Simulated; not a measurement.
# AlH₃+ (quartet): correlated methods under varied settings

What do other methods and options give for AlH₃+ (quartet) at this geometry, and how long do they take?

Program: an electronic-structure code, Gaussian basis. Level of theory: the settings change from run to run. These are calculated values, not measurements.

8 further runs of the same task are left out: 3 that didn't finish, 5 set aside as unsound or not needed.

### 1 What is computed

The geometry is a PBE0/def2-TZVP stationary point (not a proven minimum) of the parent state, kept for this charge and spin.

4 atoms, charge 1, spin multiplicity 4.

Atoms are counted from 1 here; the program's logs count them from 0.

Bond lengths: Al1–H2 1.560 Å, Al1–H3 1.560 Å. Angles: H2–Al1–H3 167.6°.

### 2 HF/aug-cc-pVDZ

Input file in.yaml:

```yaml
crystal:
  periodic: [false, false, false]
  atoms:
    - {symbol: Al, position_ang: [0.000000, 0.057143, 0.000000]}
    - {symbol: H, position_ang: [0.000000, 0.226182, -1.551199]}
    - {symbol: H, position_ang: [0.000000, 0.226189, 1.551197]}
    - {symbol: H, position_ang: [0.000000, -1.982029, 0.000004]}
basis:
  gaussian: {orbitals: aug-cc-pVDZ}
total_charge: 1
magnetization: {spin_polarized: false, initial_magnetization: 3}
hamiltonian: {xc: hf}
output: {orbitals: {seedname: orbitals}}
```

Command:

```bash
$ dft run in.yaml --threads 1 --pin off --events-out ev --progress --plain --max-ram 2393MiB
```

The program printed:

```text
Functional definition: HF
  name "HF"
  cite "Fock, Z. Phys. 61, 126 (1930) doi:10.1007/BF01340294"
  parent pbe
  exchange = exact_x
  correlation = 0
627 factors; their error is unknown
mean field evaluation 1: about -6613.0752 eV, gradient 7.7e0 eV
mean field evaluation 2: about -6613.7552 eV, gradient 1.9e0 eV
mean field evaluation 4: about -6613.8260 eV, gradient 3.1e-1 eV
mean field evaluation 8: about -6614.0733 eV, gradient 2.4e-4 eV
mean field evaluation 16: about -6614.3008 eV, gradient 3.0e-3 eV
mean field evaluation 32: about -6614.1271 eV, gradient 1.4e0 eV
mean field evaluation 64: about -6613.8093 eV, gradient 2.1e-2 eV
mean field -6614.30099529 eV, -243.0710782426 hartree, gradient 1.7e-5 eV, S^2 3.750000; 4 other end points of the search recorded, 0 dependent functions left out
reference -6614.30099529 eV, -243.0710782426 hartree; 9, 6 occupied and 45, 48 virtual orbitals, 627 factors
Total energy: -6614.30099529 eV, -243.0710782426 hartree
```

It took 0.51 s on 1 thread of Intel Xeon 6975P-C, shared host.

### 3 MRCISD+Q(relaxed)(5,6)/STO-3G

in.yaml, as its differences from that of step 2:

```diff
@@ -8,6 +8,5 @@
 basis:
-  gaussian: {orbitals: aug-cc-pVDZ}
+  gaussian: {orbitals: STO-3G}
 total_charge: 1
 magnetization: {spin_polarized: false, initial_magnetization: 3}
-hamiltonian: {xc: hf}
-output: {orbitals: {seedname: orbitals}}
+correlation: {method: fic_mrcisd_q_relaxed, electrons: outside_noble_gas, active_space: {window: {electrons: 5, orbitals: 6}}}
```

The command is unchanged.

The program printed:

```text
Functional definition: HF
  name "HF"
  cite "Fock, Z. Phys. 61, 126 (1930) doi:10.1007/BF01340294"
  parent pbe
  exchange = exact_x
  correlation = 0
130 factors; integrals over basis functions are off by at most 1.8e-5 eV
mean field evaluation 1: about -6534.5419 eV, gradient 5.8e0 eV
mean field evaluation 2: about -6534.5650 eV, gradient 5.8e0 eV
mean field evaluation 4: about -6535.0982 eV, gradient 3.3e-1 eV
mean field evaluation 8: about -6535.1013 eV, gradient 4.2e-6 eV
mean field evaluation 16: about -6534.1875 eV, gradient 7.2e-6 eV
mean field evaluation 32: about -6535.0015 eV, gradient 2.2e0 eV
mean field -6535.10125394 eV, -240.1605414314 hartree, gradient 2.9e-6 eV, S^2 3.750000; 5 other end points of the search recorded, 0 dependent functions left out
reference -6535.10125394 eV, -240.1605414314 hartree; 9, 6 occupied and 3, 6 virtual orbitals, 130 factors
state -6536.15424431 eV, -240.1992381137 hartree
contracted CI cycle   1: correlation 0.00000000 eV, 0.0000000000 hartree, residual 2.09e0 eV
contracted CI cycle   2: correlation -0.26033401 eV, -0.0095670984 hartree, residual 6.39e-1 eV
contracted CI cycle   3: correlation -0.27547352 eV, -0.0101234651 hartree, residual 2.37e-1 eV
contracted CI cycle   4: correlation -0.27753504 eV, -0.0101992246 hartree, residual 8.37e-2 eV
contracted CI cycle   5: correlation -0.27780785 eV, -0.0102092503 hartree, residual 2.80e-2 eV
contracted CI cycle   6: correlation -0.27784992 eV, -0.0102107962 hartree, residual 1.52e-2 eV
contracted CI cycle   7: correlation -0.27786223 eV, -0.0102112487 hartree, residual 8.14e-3 eV
contracted CI cycle   8: correlation -0.27786483 eV, -0.0102113440 hartree, residual 3.98e-3 eV
contracted CI cycle   9: correlation -0.27786528 eV, -0.0102113607 hartree, residual 1.14e-3 eV
contracted CI cycle  10: correlation -0.27786532 eV, -0.0102113622 hartree, residual 3.50e-4 eV
state -6536.15424431 eV, -240.1992381137 hartree; corrected -6536.43746317 eV, -240.2096462151 hartree
Total energy: -6536.43746317 eV, -240.2096462151 hartree
```

It took 0.57 s on 1 thread of Intel Xeon 6975P-C, shared host.

From the report: 46 determinants; active occupations 1.93, 1.02, 1.01, 0.96, 0.04, 0.03.

### 4 HF/def2-SVPD

Input file in.yaml:

```yaml
crystal:
  periodic: [false, false, false]
  atoms:
    - {symbol: Al, position_ang: [0.000000, 0.057143, 0.000000]}
    - {symbol: H, position_ang: [0.000000, 0.226182, -1.551199]}
    - {symbol: H, position_ang: [0.000000, 0.226189, 1.551197]}
    - {symbol: H, position_ang: [0.000000, -1.982029, 0.000004]}
basis:
  gaussian: {orbitals: def2-SVPD}
total_charge: 1
magnetization: {spin_polarized: true, initial_magnetization: 3}
hamiltonian: {xc: hf}
output: {orbitals: {seedname: orbitals}}
```

Launched as before.

The program printed:

```text
Functional definition: HF
  name "HF"
  cite "Fock, Z. Phys. 61, 126 (1930) doi:10.1007/BF01340294"
  parent pbe
  exchange = exact_x
  correlation = 0
476 factors; their error is unknown
mean field evaluation 1: about -6611.0562 eV, gradient 7.1e0 eV
mean field evaluation 2: about -6611.7395 eV, gradient 2.8e0 eV
mean field evaluation 4: about -6611.9036 eV, gradient 2.6e-1 eV
mean field evaluation 8: about -6612.2367 eV, gradient 7.0e-4 eV
mean field evaluation 16: about -6612.2664 eV, gradient 4.3e-1 eV
mean field evaluation 32: about -6612.3250 eV, gradient 1.4e-5 eV
mean field evaluation 64: about -6612.0866 eV, gradient 1.7e0 eV
mean field evaluation 96: about -6612.2910 eV, gradient 2.5e-1 eV
mean field evaluation 128: about -6612.1591 eV, gradient 5.0e-6 eV
mean field -6612.32503079 eV, -242.9984628866 hartree, gradient 1.4e-5 eV, S^2 3.866929; 7 other end points of the search recorded, 0 dependent functions left out
reference -6612.32503079 eV, -242.9984628866 hartree; 9, 6 occupied and 39, 42 virtual orbitals, 476 factors
Total energy: -6612.32503079 eV, -242.9984628866 hartree
```

Wall time 0.63 s (1 thread of Intel Xeon 6975P-C, shared host).

From the report: ⟨S²⟩ of the determinant 3.867 (pure quartet: 3.75).

### 5 BCCD(T) on UHF/aug-cc-pVDZ

in.yaml, as its differences from that of step 4:

```diff
@@ -8,6 +8,5 @@
 basis:
-  gaussian: {orbitals: def2-SVPD}
+  gaussian: {orbitals: aug-cc-pVDZ}
 total_charge: 1
 magnetization: {spin_polarized: true, initial_magnetization: 3}
-hamiltonian: {xc: hf}
-output: {orbitals: {seedname: orbitals}}
+correlation: {method: bccd_t, electrons: outside_noble_gas}
```

Launched as before.

The program printed:

```text
Functional definition: HF
  name "HF"
  cite "Fock, Z. Phys. 61, 126 (1930) doi:10.1007/BF01340294"
  parent pbe
  exchange = exact_x
  correlation = 0
522 factors; integrals over basis functions are off by at most 6.3e-4 eV
mean field evaluation 1: about -6613.4863 eV, gradient 7.1e0 eV
mean field evaluation 2: about -6613.4875 eV, gradient 7.1e0 eV
mean field evaluation 4: about -6614.3672 eV, gradient 8.1e-1 eV
mean field evaluation 8: about -6614.3860 eV, gradient 4.0e-3 eV
mean field evaluation 16: about -6614.3740 eV, gradient 5.8e-1 eV
mean field evaluation 32: about -6614.3865 eV, gradient 9.8e-5 eV
mean field evaluation 64: about -6614.2929 eV, gradient 4.5e-4 eV
mean field evaluation 96: about -6614.4685 eV, gradient 2.8e-1 eV
mean field evaluation 128: about -6612.3489 eV, gradient 4.5e-2 eV
mean field evaluation 160: about -6609.9280 eV, gradient 4.8e0 eV
mean field evaluation 192: about -6612.3488 eV, gradient 1.6e-3 eV
mean field evaluation 224: about -6614.2929 eV, gradient 2.9e-2 eV
mean field evaluation 256: about -6614.3757 eV, gradient 4.5e-1 eV
mean field evaluation 288: about -6611.8205 eV, gradient 4.2e-4 eV
mean field -6614.47019017 eV, -243.0772960399 hartree, gradient 1.8e-6 eV, S^2 3.867802; 14 other end points of the search recorded, 0 dependent functions left out
determinant -6614.47019017 eV, -243.0772960399 hartree, with singles and doubles -6616.24038427 eV, -243.1423494731 hartree
determinant -6614.38600369 eV, -243.0742022438 hartree, with singles and doubles -6616.38119187 eV, -243.1475240569 hartree
determinant -6614.29290560 eV, -243.0707809522 hartree, with singles and doubles -6615.85290077 eV, -243.1281097171 hartree
determinant -6612.34881920 eV, -242.9993370946 hartree, with singles and doubles -6614.31805740 eV, -243.0717052638 hartree
determinant -6611.82049262 eV, -242.9799214509 hartree, with singles and doubles -6614.34744560 eV, -243.0727852600 hartree
determinant -6614.47019017 eV, -243.0772960399 hartree, with singles and doubles -6616.23956872 eV, -243.1423195022 hartree
determinant -6614.38600369 eV, -243.0742022438 hartree, with singles and doubles -6616.36368741 eV, -243.1468807801 hartree
determinant -6614.47019017 eV, -243.0772960399 hartree, with singles and doubles -6616.36031670 eV, -243.1467569088 hartree
determinant -6614.38600369 eV, -243.0742022438 hartree, with singles and doubles -6616.36555567 eV, -243.1469494372 hartree
determinant -6614.29290560 eV, -243.0707809522 hartree, with singles and doubles -6615.85559200 eV, -243.1282086181 hartree
5 core orbitals not correlated: weight in the atoms' cores, before any rotation towards them, 1.000 or more for the frozen orbitals, at most 0.000 for the correlated occupied ones
reference -6614.38600369 eV, -243.0742022438 hartree; 4, 1 occupied and 45, 48 virtual orbitals, 522 factors
second order -1.34429673 eV of doubles, -0.00000000 eV of singles
cycle   1  -1.97728152 eV  change    2.3e-3 eV  update   5.6e-3
cycle   2  -1.97175946 eV  change    5.5e-3 eV  update   2.1e-3
cycle   3  -1.97056664 eV  change    1.2e-3 eV  update   8.5e-4
cycle   4  -1.97105712 eV  change   -4.9e-4 eV  update   3.7e-4
cycle   5  -1.97123456 eV  change   -1.8e-4 eV  update   1.6e-4
cycle   6  -1.97128614 eV  change   -5.2e-5 eV  update   6.9e-5
cycle   7  -1.97130015 eV  change   -1.4e-5 eV  update   2.7e-5
cycle   8  -1.97130213 eV  change   -2.0e-6 eV  update   1.0e-5
cycle   9  -1.97129971 eV  change    2.4e-6 eV  update   4.7e-6
cycle  10  -1.97129826 eV  change    1.5e-6 eV  update   2.0e-6
perturbative correction -0.06326742 eV, -0.0023250349 hartree
WARN: these amplitudes may be one of several solutions (largest doubles amplitude 0.14, level shift 0.85 eV)
Total energy: -6616.42056938 eV, -243.1489711536 hartree
```

It took 6.5 s on 1 thread of Intel Xeon 6975P-C, shared host.

From the report: ⟨S²⟩ of the determinant 3.810 (pure quartet: 3.75); correlation -2.0346 eV; largest double amplitude 0.14. The report flags that the cluster equations may have other roots.

(Part 1 of 2 ends here.)
